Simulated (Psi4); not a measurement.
# TPSSh/def2-TZVPP run of SO2 (sulfur dioxide)

Aim: the vertical ionisation energy of SO2 (sulfur dioxide) at TPSSh/def2-TZVPP, from 2 runs. 

The results are computed with Psi4 1.11.

9 further runs of the same task are left out: 8 that didn't finish, 1 set aside as unsound or not needed.

**Experimental background.**

NIST CCCBDB quotes, for the gas: vertical ionisation energy 12.5 eV; dipole moment 1.63 D.

The results are compared with them further down.

## 1. The structure to begin with

The species is SO2 (3 atoms), meant as a singlet with charge 0. SMILES: `O=S=O`. Geometry: relaxed at PBE0-D4/def2-TZVP.

Bond lengths: O1–S2 1.431 Å, S2–O3 1.431 Å. Angles: O1–S2–O3 118.9°.

## 2. Energy and forces at TPSSh/def2-TZVPP

The input, job.py:

```python
import psi4

psi4.set_memory('2200 MB')
psi4.set_num_threads(1)
psi4.core.set_output_file('run.log', False)

mol = psi4.geometry("""
O
S 1 1.4312
O 2 1.431201 1 118.89286
symmetry c1
""")

psi4.set_options({
    'basis': 'def2-TZVPP',
    'puream': True,
    'e_convergence': 1e-09,
    'd_convergence': 1e-08,
    'scf_type': 'pk',
    'dft_radial_points': 99,
    'dft_spherical_points': 590,
})

result, w = psi4.gradient("tpssh", molecule=mol, return_wfn=True)
print('gradient / Eh bohr^-1')
print(result.np.round(6))
print(f'energy = {w.energy():.10f} Eh')
for k, v in sorted(psi4.core.scalar_variables().items()):
    print(f'{k:45s} {v:18.10f}')
```

Run with:

```bash
$ python job.py
```

run.log:

```text
[...]
  Running in c1 symmetry.
[...]
  Nuclear repulsion =  108.393819598477336
[...]
  Multiplicity = 1
[...]
  Nalpha       = 16
  Nbeta        = 16
[...]
    Number of basis functions: 104
[...]
   @RKS iter   1:  -548.45850671748917    2.26871e-01   8.49676e-03 ADIIS/DIIS
[...]
   @RKS iter  10:  -548.72172014643218   -7.98309e-10   6.74431e-09 DIIS
[...]
    Orbital Energies [Eh]
    ---------------------
    Doubly Occupied:
       1A    -88.884475     2A    -19.110056     3A    -19.110042
       4A     -8.013241     5A     -5.963627     6A     -5.961766
       7A     -5.957116     8A     -1.123965     9A     -1.033093
      10A     -0.616614    11A     -0.480625    12A     -0.475171
      13A     -0.474091    14A     -0.364634    15A     -0.345590
      16A     -0.317927
[...]
  @RKS Final Energy:  -548.72172014643218
   => Energetics <=
    Nuclear Repulsion Energy =            108.3938195984773358
    One-Electron Energy =                -971.3237494319663483
    Two-Electron Energy =                 352.9898851070159935
    DFT Exchange-Correlation Energy =     -38.7816754199590861
    Empirical Dispersion Energy =           0.0000000000000000
    VV10 Nonlocal Energy =                  0.0000000000000000
    Total Energy =                       -548.7217201464321761
[...]
 Multipole Moments:
 ------------------------------------------------------------------------------------
     Multipole            Electronic (a.u.)      Nuclear  (a.u.)        Total (a.u.)
 ------------------------------------------------------------------------------------
 L = 1.  Multiply by 2.5417464519 to convert [e a0] to [Debye]
 Dipole X            :         -0.5371018           -0.0052594           -0.5423611
 Dipole Y            :         -0.3170518           -0.0031046           -0.3201564
 Dipole Z            :          0.0000000            0.0000000            0.0000000
 Magnitude           :                                                    0.6298061
[...]
  -Total Gradient:
     Atom            X                  Y                   Z
    ------   -----------------  -----------------  -----------------
       1        0.000560792184    -0.015456596811    -0.000000000030
       2        0.012675747773     0.007483878887     0.000000000060
       3       -0.013260517348     0.007958564081    -0.000000000030
[...]
```

Standard output:

```text
gradient / Eh bohr^-1
[[ 0.000561 -0.015457 -0.      ]
 [ 0.012676  0.007484  0.      ]
 [-0.013261  0.007959 -0.      ]]
energy = -548.7217201464 Eh
CURRENT ENERGY                                   -548.7217201464
CURRENT REFERENCE ENERGY                         -548.7217201464
DD SOLVATION ENERGY                                 0.0000000000
DFT FUNCTIONAL TOTAL ENERGY                      -548.7217201464
DFT TOTAL ENERGY                                 -548.7217201464
DFT VV10 ENERGY                                     0.0000000000
DFT XC ENERGY                                     -38.7816754200
GRID ELECTRONS ALPHA                               16.0000000642
GRID ELECTRONS BETA                                16.0000000642
GRID ELECTRONS TOTAL                               32.0000001284
NUCLEAR REPULSION ENERGY                          108.3938195985
ONE-ELECTRON ENERGY                              -971.3237494320
PCM POLARIZATION ENERGY                             0.0000000000
PE ENERGY                                           0.0000000000
SCF ITERATION ENERGY                             -548.7217201464
SCF ITERATIONS                                     10.0000000000
SCF TOTAL ENERGY                                 -548.7217201464
TWO-ELECTRON ENERGY                               352.9898851070
XC GRID RADIAL POINTS                              99.0000000000
XC GRID SPHERICAL POINTS                          590.0000000000
XC GRID TOTAL POINTS                           166367.0000000000
```

Run time: 53 s. Hardware: 1 thread of Intel Xeon at 2.50GHz (Skylake/Cascade Lake), shared host; peak memory 0.95 GiB.

## 3. The doublet cation: a single-point energy at UTPSSh/def2-TZVPP

The input, job.in:

```
memory 2.2 GB

molecule mol {
  1 2
  O
  S 1 R2
  O 2 R3 1 A3

  R2 = 1.4312
  R3 = 1.431201
  A3 = 118.89286
  symmetry c1
}

set {
  basis                def2-TZVPP
  reference            uks
  puream               true
  e_convergence        1e-09
  d_convergence        1e-08
  scf_type             pk
  dft_radial_points    99
  dft_spherical_points 590
  maxiter              100
}

e_tot, wfn = energy('tpssh', return_wfn=True)
oeprop(wfn, 'LOWDIN_CHARGES', 'QUADRUPOLE', 'MAYER_INDICES', title='TPSSH')
```

Run with:

```bash
$ psi4 job.in job.out -n 1
```

job.out:

```text
[...]
  Running in c1 symmetry.
[...]
  Nuclear repulsion =  108.393819598477336
[...]
  Multiplicity = 2
[...]
  Nalpha       = 16
  Nbeta        = 15
[...]
    Number of basis functions: 104
[...]
   @UKS iter   1:  -548.03338569621963    6.51992e-01   7.53602e-03 DIIS/ADIIS
[...]
   @UKS iter  14:  -548.27443107548959   -7.95808e-13   2.32314e-09 DIIS
[...]
   @S^2 Observed:                7.586078366E-01
[...]
    Orbital Energies [Eh]
    ---------------------
    Alpha Occupied:
       1A    -89.241679     2A    -19.477983     3A    -19.477967
       4A     -8.370185     5A     -6.319623     6A     -6.317356
       7A     -6.317202     8A     -1.471784     9A     -1.384073
      10A     -0.958952    11A     -0.818427    12A     -0.805871
      13A     -0.802614    14A     -0.691191    15A     -0.681292
      16A     -0.677652
    Alpha Virtual:
      17A     -0.466021    18A     -0.278334    19A     -0.252030
      20A     -0.036511    21A     -0.029728    22A      0.018047
      23A      0.022816    24A      0.029538    25A      0.047069
[...]
  @UKS Final Energy:  -548.27443107548959
   => Energetics <=
    Nuclear Repulsion Energy =            108.3938195984773358
    One-Electron Energy =                -960.3901503444251375
    Two-Electron Energy =                 342.1486943334343778
    DFT Exchange-Correlation Energy =     -38.4267946629761425
    Empirical Dispersion Energy =           0.0000000000000000
    VV10 Nonlocal Energy =                  0.0000000000000000
    Total Energy =                       -548.2744310754895878
[...]
 Multipole Moments:
 ------------------------------------------------------------------------------------
     Multipole            Electronic (a.u.)      Nuclear  (a.u.)        Total (a.u.)
 ------------------------------------------------------------------------------------
 L = 1.  Multiply by 2.5417464519 to convert [e a0] to [Debye]
 Dipole X            :         -0.5521083           -0.0052594           -0.5573677
 Dipole Y            :         -0.3259131           -0.0031046           -0.3290177
 Dipole Z            :          0.0000000            0.0000000            0.0000000
 Magnitude           :                                                    0.6472337
 L = 2.  Multiply by 1.3450342976 to convert [e a0^2] to [Debye ang]
 Quadrupole XX       :        -46.8831010           33.6424107          -13.2406903
 Quadrupole XY       :         31.9058321          -31.3746037            0.5312284
[...]
```

Wall time 78 s (1 thread of Intel Xeon at 2.50GHz (Skylake/Cascade Lake), shared host); peak memory 0.95 GiB.

## 4. What came out

Level: TPSSh/def2-TZVPP.

| quantity | value |
| --- | --- |
| singlet SO2: total energy | -548.72172 Eh |
| singlet SO2: dipole moment | 1.60 D |
| singlet SO2: HOMO energy | -8.65 eV |
| singlet SO2: LUMO energy | -3.86 eV |
| singlet SO2: HOMO–LUMO gap | 4.80 eV |
| singlet SO2: largest force on an atom | 0.795 eV/Å |
| doublet cation: total energy | -548.27443 Eh |
| doublet cation: HOMO energy (highest over α and β) | -17.86 eV |
| doublet cation: LUMO energy (lowest over α and β) | -15.71 eV |
| doublet cation: ⟨S²⟩ | 0.759 |
| vertical ionisation energy (to the doublet cation) | 12.171 eV |

What this shows: The vertical ionisation energy comes to 12.17 eV (281 kcal/mol). The largest force (singlet SO2) is 0.80 eV/Å: the shape isn't a stationary point for this species at this level. −ε(HOMO) before ionisation, 8.65 eV, is 3.52 eV below this ionisation energy. The measured vertical value is 12.50 eV (NIST CCCBDB): this level is 0.33 eV (2.6 %) too low. At TPSSh/def2-TZVPP: The measured dipole moment is 1.63 D (NIST CCCBDB); the computed value is 0.03 D (1.8 %) too low.
